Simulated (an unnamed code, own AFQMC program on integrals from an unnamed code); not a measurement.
# CH₂Si (triplet): AFQMC on the coupled-cluster ladder at distance Si1–C2 = 1.603 Å, cc-pVDZ, part 2 of 2

unnamed code, Gaussian basis, and an in-house AFQMC program on its integrals; all values are calculated; cc-pVDZ, frozen cores. Earlier steps stand in the parts before.

## Step 13: CCSD(T) on ROHF

Contents of in.yaml:

```yaml
crystal:
  periodic: [false, false, false]
  atoms:
    - {symbol: Si, position_ang: [0.000000, 0.000000, 0.415543]}
    - {symbol: C, position_ang: [0.000000, 0.000000, -1.187457]}
    - {symbol: H, position_ang: [0.000000, 1.212489, 1.285519]}
    - {symbol: H, position_ang: [0.000000, -1.212489, 1.285519]}
basis:
  gaussian: {orbitals: cc-pVDZ}
magnetization: {spin_polarized: false, initial_magnetization: 2}
correlation: {method: ccsd_t, electrons: outside_noble_gas, hamiltonian_folder: ham}
```

Launch:

```sh
dft run in.yaml --threads 1 --pin off --events-out ev --progress --plain --max-ram 1382MiB
```

Log, shortened:

```text
Functional definition: HF
  name "HF"
  cite "Fock, Z. Phys. 61, 126 (1930) doi:10.1007/BF01340294"
  parent pbe
[...]
402 factors; integrals over basis functions are off by at most 1.2e-3 eV
[...]
mean field -8918.69883864 eV, -327.7561370089 hartree, gradient 1.8e-6 eV, S^2 2.000000; 9 other end points of the search recorded, 0 dependent functions left out
[...]
determinant -8918.69883864 eV, -327.7561370089 hartree, with singles and doubles -8924.56737200 eV, -327.9718016319 hartree
determinant -8918.12842648 eV, -327.7351747485 hartree, with singles and doubles -8923.77274305 eV, -327.9425995568 hartree
determinant -8917.02346992 eV, -327.6945683441 hartree, with singles and doubles -8922.61530031 eV, -327.9000643207 hartree
6 core orbitals not correlated: weight in the atoms' cores, before any rotation towards them, 1.000 or more for the frozen orbitals, at most 0.000 for the correlated occupied ones
reference -8918.69883864 eV, -327.7561370089 hartree; 6, 4 occupied and 30, 32 virtual orbitals, 402 factors
second order -4.74593651 eV of doubles, -0.08147492 eV of singles
cycle   1  -5.86911104 eV  change   -5.8e-4 eV  update   1.4e-3
[...]
cycle   9  -5.87015426 eV  change    2.5e-6 eV  update   2.4e-6
perturbative correction -0.20974288 eV, -0.0077079086 hartree
Total energy: -8924.77873578 eV, -327.9795691076 hartree
```

Wall time 3.1 s (1 thread of Intel Xeon Platinum 8259CL at 2.50GHz (Skylake/Cascade Lake), shared host).

From the report: correlation -6.0799 eV; T1 0.042; largest double amplitude 0.13.

This run also writes the integrals to the folder ham.

## Step 14: CCSDT(Q) on ROHF

Edit in.yaml of step 13 so:

```diff
@@ -10,2 +10,2 @@
 magnetization: {spin_polarized: false, initial_magnetization: 2}
-correlation: {method: ccsd_t, electrons: outside_noble_gas, hamiltonian_folder: ham}
+correlation: {method: ccsdt_q, electrons: outside_noble_gas}
```

Same command.

Log, shortened:

```text
Functional definition: HF
  name "HF"
  cite "Fock, Z. Phys. 61, 126 (1930) doi:10.1007/BF01340294"
  parent pbe
[...]
790 factors; integrals over basis functions are off by at most 2.2e-7 eV
[...]
mean field -8918.69890233 eV, -327.7561393495 hartree, gradient 2.3e-6 eV, S^2 2.000000; 9 other end points of the search recorded, 0 dependent functions left out
[...]
determinant -8918.69890233 eV, -327.7561393495 hartree, with singles and doubles -8924.56742836 eV, -327.9718037031 hartree
determinant -8918.12849520 eV, -327.7351772739 hartree, with singles and doubles -8923.77281002 eV, -327.9426020178 hartree
determinant -8917.02353596 eV, -327.6945707708 hartree, with singles and doubles -8922.61536485 eV, -327.9000666925 hartree
6 core orbitals not correlated: weight in the atoms' cores, before any rotation towards them, 1.000 or more for the frozen orbitals, at most 0.000 for the correlated occupied ones
reference -8918.69890233 eV, -327.7561393495 hartree; 6, 4 occupied and 30, 32 virtual orbitals, 790 factors
second order -4.74596374 eV of doubles, -0.08147491 eV of singles
cycle   1  -5.48179450 eV  change   -6.5e-1 eV  update   9.1e-2
[...]
cycle  20  -6.12461918 eV  change    2.8e-7 eV  update   7.2e-7
perturbative correction -0.01509275 eV, -0.0005546483 hartree
Total energy: -8924.83861426 eV, -327.9817696013 hartree
```

Run time: 25 s. Hardware: 1 thread of Intel Xeon Platinum 8259CL at 2.50GHz (Skylake/Cascade Lake), shared host; peak memory 0.3 GiB.

From the report: correlation -6.1397 eV; T1 0.041; largest double amplitude 0.15.

## Step 15: Phaseless AFQMC, CISD trial on ROHF

It reads the integrals that the CCSD(T) run on this determinant wrote.

Launch:

```sh
afqmc ham --method phaseless --trial cisd --walkers 60 --populations 1 --least-time 40 --time-step 0.005 --steps-per-block 50 --equilibration-blocks 28 --max-blocks 300 --target-error 0.00038 --factor-cut 1e-05 --start spin_pure --seed 6373 --release-times 0.24,0.51,0.99,1.62,2.4 --release-step 0.03 --release-every 4 --taylor-order 6
```

Log:

```text
orbitals 36  electrons 6 4  factors 271 of 402
reference energy -327.75613701 Eh
CCSD correlation -0.21572377 Eh in 13 cycles, weight of the determinant in the CISD state 0.8496
energy of the start -327.971860 Eh
 block  time / (1/Eh)  mean weight  energy / Eh
     1     0.250  0.9992  -327.968616
     2     0.500  0.9994  -327.970912
     3     0.750  1.0013  -327.971865
     4     1.000  1.0014  -327.975332
     5     1.250  1.0000  -327.978833
     6     1.500  1.0022  -327.977212
     7     1.750  0.9995  -327.978686
     8     2.000  0.9982  -327.980667
     9     2.250  0.9970  -327.980939
    10     2.500  0.9980  -327.980922
    17     4.250  1.0000  -327.987604
    25     6.250  0.9991  -327.976688
    33     8.250  0.9996  -327.977257
    41    10.250  1.0035  -327.976623
    49    12.250  1.0003  -327.974777
    57    14.250  1.0003  -327.976006
    65    16.250  0.9998  -327.977190
    73    18.250  1.0007  -327.987103
    81    20.250  0.9998  -327.980444
    89    22.250  1.0005  -327.998670
    97    24.250  0.9999  -327.977271
   105    26.250  1.0000  -327.985680
   113    28.250  0.9988  -327.989750
   121    30.250  1.0015  -327.982361
   129    32.250  0.9988  -327.980185
   137    34.250  0.9989  -327.989365
   145    36.250  0.9994  -327.984628
   153    38.250  1.0016  -327.983793
   161    40.250  1.0004  -327.982882
   169    42.250  0.9986  -327.977539
   177    44.250  1.0007  -327.978787
   185    46.250  1.0012  -327.974694
   193    48.250  0.9980  -327.982546
   201    50.250  0.9996  -327.980321
   209    52.250  0.9989  -328.000001
   217    54.250  0.9988  -327.984460
   225    56.250  0.9988  -327.983907
   233    58.250  0.9981  -327.987204
   241    60.250  1.0001  -327.978805
   249    62.250  0.9998  -327.974240
   257    64.250  1.0002  -327.983661
   265    66.250  1.0009  -327.982504
   273    68.250  1.0002  -327.983903
   281    70.250  1.0016  -327.978836
   289    72.250  1.0000  -327.978335
   297    74.250  1.0002  -327.982418
   305    76.250  0.9991  -327.981400
   313    78.250  0.9982  -327.981149
   321    80.250  0.9984  -327.986412
blocks merged  error / Eh  count
     1  0.000338  300
     2  0.000400  150
     4  0.000479  75
     8  0.000536  37
    16  0.000637  18
    32  0.000605  9
released: time / (1/Eh)  energy / Eh  error  mean overlap
  0.24  -327.980928  0.000541  1.0031
  0.51  -327.980685  0.000461  1.0125
  0.99  -327.980894  0.000414  1.0113
  1.62  -327.981232  0.000483  1.0157
  2.40  -327.981444  0.000532  0.9964
energy -327.981511 +/- 0.000637 Eh
```

Energy -8924.8316 ± 0.0173 eV. Caveats: constraint bias not in the error; error above the target.

## Step 16: Phaseless AFQMC, single-determinant trial on ROHF

It reads the integrals that the CCSD(T) run on this determinant wrote.

Launch:

```sh
afqmc ham --method phaseless --trial hf --walkers 120 --populations 1 --least-time 40 --time-step 0.005 --steps-per-block 20 --equilibration-blocks 112 --max-blocks 600 --target-error 0.00114 --factor-cut 1e-05 --start spin_pure --seed 4920 --taylor-order 6
```

Log:

```text
orbitals 36  electrons 6 4  factors 271 of 402
reference energy -327.75613701 Eh
CCSD correlation -0.21572377 Eh in 13 cycles, weight of the determinant in the CISD state 0.8496
energy of the start -327.756139 Eh
 block  time / (1/Eh)  mean weight  energy / Eh
     1     0.100  1.0010  -327.793800
     2     0.200  1.0022  -327.822993
     3     0.300  1.0013  -327.846210
     4     0.400  1.0022  -327.860050
     5     0.500  1.0023  -327.875628
     6     0.600  1.0007  -327.891761
     7     0.700  1.0002  -327.911457
     8     0.800  1.0003  -327.914429
     9     0.900  0.9987  -327.916553
    10     1.000  1.0006  -327.917153
    18     1.800  0.9997  -327.963206
    35     3.500  0.9991  -328.000623
    52     5.200  0.9982  -327.973644
    69     6.900  1.0006  -327.985692
    86     8.600  1.0019  -327.992367
   103    10.300  1.0006  -328.023178
   120    12.000  1.0007  -327.984267
   137    13.700  1.0027  -327.976023
   154    15.400  1.0019  -327.990916
   171    17.100  1.0017  -327.986574
   188    18.800  1.0016  -327.966682
   205    20.500  1.0002  -327.964777
   222    22.200  1.0016  -327.992347
   239    23.900  1.0001  -327.971081
   256    25.600  0.9985  -327.991567
   273    27.300  1.0009  -327.990027
   290    29.000  0.9995  -327.955440
   307    30.700  0.9982  -327.996980
   324    32.400  1.0012  -327.966252
   341    34.100  1.0012  -327.977960
   358    35.800  0.9997  -327.949456
   375    37.500  0.9993  -327.990278
   392    39.200  0.9986  -327.974085
   409    40.900  0.9998  -327.974719
   426    42.600  1.0016  -328.005417
   443    44.300  0.9991  -327.955176
   460    46.000  0.9987  -327.957804
   477    47.700  0.9985  -328.004125
   494    49.400  1.0002  -327.981019
   511    51.100  1.0007  -327.993148
   528    52.800  0.9998  -327.965130
   545    54.500  1.0002  -327.952443
   562    56.200  1.0028  -328.003970
   579    57.900  1.0003  -327.966445
   596    59.600  1.0008  -327.959427
   613    61.300  0.9998  -327.991888
   630    63.000  0.9994  -327.948978
   647    64.700  0.9998  -328.011494
   664    66.400  1.0015  -327.951695
   681    68.100  1.0012  -327.940222
   698    69.800  1.0003  -327.955569
blocks merged  error / Eh  count
     1  0.000682  600
     2  0.000911  300
     4  0.001210  150
     8  0.001524  75
    16  0.001879  37
    32  0.001815  18
    64  0.002382  9
energy -327.974352 +/- 0.001879 Eh
```

Energy -8924.6368 ± 0.0511 eV. Caveats: constraint bias not in the error; error above the target.

## Step 17: Free-projection AFQMC, CISD trial on ROHF

It reads the integrals that the CCSD(T) run on this determinant wrote.

Launch:

```sh
afqmc ham --method free --trial cisd --walkers 60 --time-step 0.03 --max-blocks 80 --target-error 0.00038 --factor-cut 1e-05 --seed 6536 --times 0,0.21,0.42,0.81,1.2,1.8,2.4,3 --taylor-order 8
```

Log:

```text
orbitals 36  electrons 6 4  factors 271 of 402
reference energy -327.75613701 Eh
CCSD correlation -0.21572377 Eh in 13 cycles, weight of the determinant in the CISD state 0.8496
repeat  energy at the last time / Eh  error
    10  -327.980225  0.000841
    20  -327.980771  0.000841
    30  -327.980955  0.000701
    40  -327.980958  0.000565
    50  -327.981231  0.000587
    60  -327.981545  0.000527
    70  -327.981714  0.000475
    80  -327.981506  0.000447
time / (1/Eh)  energy / Eh  error  mean overlap
  0.00  -327.971917  0.000142  1.1769
  0.21  -327.975615  0.000181  1.1717
  0.42  -327.977628  0.000193  1.1725
  0.81  -327.979767  0.000264  1.1673
  1.20  -327.980651  0.000307  1.1616
  1.80  -327.981630  0.000334  1.1750
  2.40  -327.982193  0.000453  1.1582
  3.00  -327.981506  0.000447  1.1682
energy -327.981506 +/- 0.000447 Eh
```

Hardware: 1 thread of Intel Xeon Platinum 8259CL at 2.50GHz (Skylake/Cascade Lake), shared host.

Energy -8924.8314 ± 0.0122 eV. Caveats: remainder of the start not in the error.

## Step 18: AFQMC on the ladder

On the UHF determinant, counted from CCSDT(Q) (a yardstick, not exact):

```
                                                   level  energy (eV)  from CCSDT(Q) (kcal/mol)  statistical error (kcal/mol)
                                                      HF   -8919.2016                   +130.03                              
                                                     MP2   -8923.4179                    +32.81                              
                                                    CCSD   -8924.5779                     +6.05                              
                                                 CCSD(T)   -8924.7667                     +1.70                              
                                                CCSDT(Q)   -8924.8405                      0.00                              
     Phaseless AFQMC, CISD trial, step 0.005, 60 walkers   -8924.8090                     +0.73                          0.37
Free-projection AFQMC, CISD trial, step 0.03, 60 walkers   -8924.8238                     +0.38                          0.30
```

On the ROHF determinant, counted from CCSDT(Q) (a yardstick, not exact):

```csv
level,energy (eV),from CCSDT(Q) (kcal/mol),statistical error (kcal/mol)
HF,-8918.6988,+141.59,
MP2,-8923.5263,+30.26,
CCSD,-8924.5690,+6.22,
CCSD(T),-8924.7787,+1.38,
CCSDT(Q),-8924.8386,0.00,
"Phaseless AFQMC, CISD trial, step 0.005, 60 walkers",-8924.8316,+0.16,0.40
"Phaseless AFQMC, single-determinant trial, step 0.005, 120 walkers",-8924.6368,+4.65,1.18
"Free-projection AFQMC, CISD trial, step 0.03, 60 walkers",-8924.8314,+0.17,0.28
```

The functionals' totals stand on their own zeros and serve differences with other points: PBE -8934.796 eV; r2SCAN -8939.221 eV; PBE0 -8935.746 eV; B3LYP -8940.974 eV; wB97M-V -8939.175 eV; B2PLYP -8935.731 eV.

## Step 19: Results

What follows sums up all 2 parts.

```
                                                       quantity                  value
                                   CCSD(T) on UHF from CCSDT(Q)         +1.70 kcal/mol
               Phaseless AFQMC, CISD trial on UHF from CCSDT(Q)  +0.73 ± 0.37 kcal/mol
         Free-projection AFQMC, CISD trial on UHF from CCSDT(Q)  +0.38 ± 0.30 kcal/mol
                                  CCSD(T) on ROHF from CCSDT(Q)         +1.38 kcal/mol
              Phaseless AFQMC, CISD trial on ROHF from CCSDT(Q)  +0.16 ± 0.40 kcal/mol
Phaseless AFQMC, single-determinant trial on ROHF from CCSDT(Q)  +4.65 ± 1.18 kcal/mol
        Free-projection AFQMC, CISD trial on ROHF from CCSDT(Q)  +0.17 ± 0.28 kcal/mol
```

What this shows: On UHF the phaseless walk with the CISD trial lies +0.73 kcal/mol from CCSDT(Q), within three error bars. Free projection has no constraint; at the last time it gives +0.38 ± 0.30 kcal/mol, and from a start that isn't spin pure other spins can mix in. On ROHF the phaseless walk with the CISD trial lies +0.16 kcal/mol from CCSDT(Q), within three error bars. Free projection has no constraint; at the last time it gives +0.17 ± 0.28 kcal/mol. Error bars are statistical and leave out the constraint, the time step and what remains of the start.
